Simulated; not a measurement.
# CHB (triplet): inputs that go wrong at scale of all distances = 1.000

3 inputs are run for CHB (triplet) as typed; the log has to tell whether the result can be used and what must change.

The runs use an electronic-structure code, Gaussian basis; the settings change from run to run.

14 further runs of the same task are left out: 13 that didn't finish, 1 set aside as unsound or not needed.

### 1 The system

The geometry derives from a PBE0/def2-TZVP stationary point (not a proven minimum). All distances are scaled together.

3 atoms, charge 0, spin multiplicity 3.

Atoms are counted from 1 here; the program's logs count them from 0.

Bond lengths: B1–C2 1.449 Å, B1–H3 1.179 Å. Angles: C2–B1–H3 180.0°.

Geometry (Å):

```
B     0.00000    0.00000    0.09007
C     0.00000    0.00000   -1.35885
H     0.00000    0.00000    1.26878
```

### 2 Attempt 1

Contents of in.yaml:

```yaml
crystal:
  periodic: [false, false, false]
  atoms:
    - {symbol: B, position_ang: [0.000000, 0.000000, 0.090069]}
    - {symbol: C, position_ang: [0.000000, 0.000000, -1.358850]}
    - {symbol: H, position_ang: [0.000000, 0.000000, 1.268781]}
basis:
  gaussian: {orbitals: def2-SVPD}
magnetization: {spin_polarized: false, initial_magnetization: 2}
correlation: {method: fic_mrcisd_q, electrons: outside_noble_gas, active_space: {window: {electrons: 4, orbitals: 4}, states: [{multiplicity: 3, weights: [1, 1]}], root: 5}}
accuracy: high
```

On the command line:

```sh
dft run in.yaml --threads 1 --pin off --events-out ev --progress --plain --max-ram 2393MiB
```

Log:

```text
Error: the active space averages no state 5, counted from zero
```

Wall time 0.03 s (1 thread of Intel Xeon Platinum 8488C, shared host).

Diagnosis: The run was refused. The root asked for lies beyond the states averaged. Fix: average more states or name a lower root.

### 3 Attempt 2

Contents of in.yaml:

```yaml
crystal:
  periodic: [false, false, false]
  atoms:
    - {symbol: B, position_ang: [0.000000, 0.000000, 0.090069]}
    - {symbol: C, position_ang: [0.000000, 0.000000, -1.358850]}
    - {symbol: H, position_ang: [0.000000, 0.000000, 1.268781]}
basis:
  gaussian: {orbitals: 6-31G}
magnetization: {spin_polarized: false, initial_magnetization: 2}
hamiltonian: {pseudopotentials: {relativity: none}}
correlation: {method: fic_mrcisd_q, electrons: valence}
```

Same command.

Log:

```text
Error: this correlation method needs an active space: name one as the reference
```

Run time: 0.03 s. Hardware: 1 thread of Intel Xeon Platinum 8488C, shared host.

What is wrong: The run was refused. This method needs an active space and has none. Cure: add an active_space block.

### 4 Attempt 3

Contents of in.yaml:

```yaml
crystal:
  periodic: [false, false, false]
  atoms:
    - {symbol: B, position_ang: [0.000000, 0.000000, 0.090069]}
    - {symbol: C, position_ang: [0.000000, 0.000000, -1.358850]}
    - {symbol: H, position_ang: [0.000000, 0.000000, 1.268781]}
basis:
  gaussian: {orbitals: STO-3G}
magnetization: {spin_polarized: false, initial_magnetization: 2}
correlation: {method: ccsd_t, frozen_orbitals: {B: 20}}
```

Launched as before.

Log:

```text
Functional definition: HF
  name "HF"
  cite "Fock, Z. Phys. 61, 126 (1930) doi:10.1007/BF01340294"
  parent pbe
  exchange = exact_x
  correlation = 0
Error: "frozen_orbitals" has no count for C
```

Wall time 0.03 s (1 thread of Intel Xeon Platinum 8488C, shared host).

What is wrong: The run was refused. The frozen-orbital counts are incomplete or too large. To mend it, leave frozen_orbitals out, or give each element a count that its core has.

### 5 How the runs ended

| attempt | level | ended | cause | time |
| --- | --- | --- | --- | --- |
| 1 | MRCISD+Q(4,4)/def2-SVPD | refused | the root asked for lies beyond the states averaged | 0.03 s |
| 2 | 'fic_mrcisd_q'/6-31G | refused | this method needs an active space and has none | 0.03 s |
| 3 | CCSD(T) on ROHF/STO-3G | refused | the frozen-orbital counts are incomplete or too large | 0.03 s |

3 refused.
